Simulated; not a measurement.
## Property card for TiOs

TiOs:
```xyz
2
Lattice="3.0396 0.0000 0.0000 0.0000 3.0396 0.0000 0.0000 0.0000 3.0396" Properties=species:S:1:pos:R:3 pbc="T T T"
Ti     1.5198     1.5198     1.5198
Os     0.0000     0.0000     0.0000
```

Space group Pm-3m (No. 221), CsCl type; conventional cell a = b = c = 3.040 Å, α = β = γ = 90.00°.

Method: the unnamed program at the LDA level (PAW). The cell and atoms are relaxed at this level. Other levels are named where they apply.

### Cell and energy

```json
{
  "volume_per_atom": "14.04 Å³",
  "density": "14.08 g/cm³",
  "Formation energy from the elements (no fitted shifts)": "-69 kJ/mol of atoms"
}
```

### Electronic structure

```json
{
  "electronic_character": "metallic (no gap)",
  "Density of states at the Fermi level": "0.20 states/eV per atom (mean over ±0.08 eV)"
}
```

### Mechanics

```json
{
  "Bulk modulus (Birch–Murnaghan fit)": "280 GPa",
  "Pressure derivative B′": "4.2",
  "Elastic constants (relaxed ions, GPa)": "C11 = 515, C12 = 163, C44 = 127",
  "mechanical_stability": "stable (all eigenvalues of C positive)",
  "hill_bulk_and_shear_moduli": "280 and 145 GPa",
  "Young's modulus": "370 GPa",
  "Poisson's ratio": "0.28",
  "debye_temperature_from_the_elastic_constants": "441 K"
}
```

### Phonons

```json
{
  "highest_zone_centre_frequency": "238 cm^-1",
  "zone_centre_stability": "no imaginary mode at Γ"
}
```

Measured values beside these (the calculation is for a static lattice, so differences also hold thermal and zero-point effects unless the basis says static lattice):

| quantity | measured | LDA | basis and source |
|---|---|---|---|
| ΔH_f (eV/atom) | -0.71 | -0.71 | room temperature; 298 K; as given in Amanda Wang, Ryan Kingsbury, Matthew McDermott et al., Scientific Reports (2021), doi:10.1038/s41598-021-94550-5 |

The workflow started from a Materials Project entry (that database holds measured and hypothetical structures alike); the Crystallography Open Database files this formula in space group No. 221, but the cells were not matched. Its standing as an ambient phase is unchecked. The LDA relaxation kept the symmetry of its start. The run is not spin-polarised. As this level gives no gap, shear constants depend on the k-mesh and smearing (Fermi–Dirac, 0.1 eV here). As this level gives no gap, phonon frequencies hold no LO–TO term and depend on the k-mesh and smearing (Fermi–Dirac, 0.1 eV here). The references are the lowest solids computed at this level, not always the standard phases. Spin–orbit coupling is left out wherever it is not named.

Potentials: the later of the program's two PAW sets.
